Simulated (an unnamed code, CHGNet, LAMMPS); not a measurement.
# How well does each level of theory give the enthalpy of formation of wurtzite CdS?

Reference value: -0.78 eV/atom (measured, 298 K, no zero-point or thermal correction, sources range from -0.839 to -0.774; as tabulated in Zhang et al. (2018), doi:10.1038/s41524-018-0065-z).

```json
[
 {"level (code)": "Stillinger–Weber CdTeZnSeHgS0.sw (LAMMPS)", "value (eV/atom)": "-0.896", "difference (eV/atom)": "-0.116"},
 {"level (code)": "CHGNet-r²SCAN (CHGNet)", "value (eV/atom)": "-0.772", "difference (eV/atom)": "+0.008"},
 {"level (code)": "LDA (unnamed code)", "value (eV/atom)": "-0.635", "difference (eV/atom)": "+0.145"},
 {"level (code)": "PBE (unnamed code)", "value (eV/atom)": "-0.660", "difference (eV/atom)": "+0.120"},
 {"level (code)": "PBEsol (unnamed code)", "value (eV/atom)": "-0.637", "difference (eV/atom)": "+0.143"},
 {"level (code)": "PBE-D3(BJ) (unnamed code)", "value (eV/atom)": "-0.641", "difference (eV/atom)": "+0.139"},
 {"level (code)": "PBE-D4 (unnamed code)", "value (eV/atom)": "-0.656", "difference (eV/atom)": "+0.124"},
 {"level (code)": "rVV10 (unnamed code)", "value (eV/atom)": "-0.661", "difference (eV/atom)": "+0.119"}
]
```

Leaving aside Stillinger–Weber CdTeZnSeHgS0.sw, which can be fitted to such values or carry a doubt: Of these levels CHGNet-r²SCAN (+0.008 eV/atom) comes nearest. Farthest off: LDA (+0.145 eV/atom), PBEsol (+0.143 eV/atom), PBE-D3(BJ) (+0.139 eV/atom). Within 0.2 eV/atom: CHGNet-r²SCAN, LDA, PBE, PBEsol, PBE-D3(BJ), PBE-D4, rVV10.

The measured value isn't corrected to a static lattice, so vibrations enter the comparison.  Stillinger–Weber CdTeZnSeHgS0.sw: the potential file covers more elements than this solid holds. Each level is taken at its own relaxed cell, except that PBE-D3(BJ) and PBE-D4 share one cell. The unnamed code's density-functional and Hartree–Fock values are scalar-relativistic unless marked +SOC, with PAW data made under PBE.

Empirical potentials (Stillinger–Weber CdTeZnSeHgS0.sw) are fitted to chosen data, which need not cover the solid at hand: agreement can be built in, and what lay outside the fit can be far off. Machine-learned potentials (CHGNet-r²SCAN) are trained on DFT data, which may include these solids.

Differences are worked out from the printed values.

The unnamed code is a program for electronic structure.
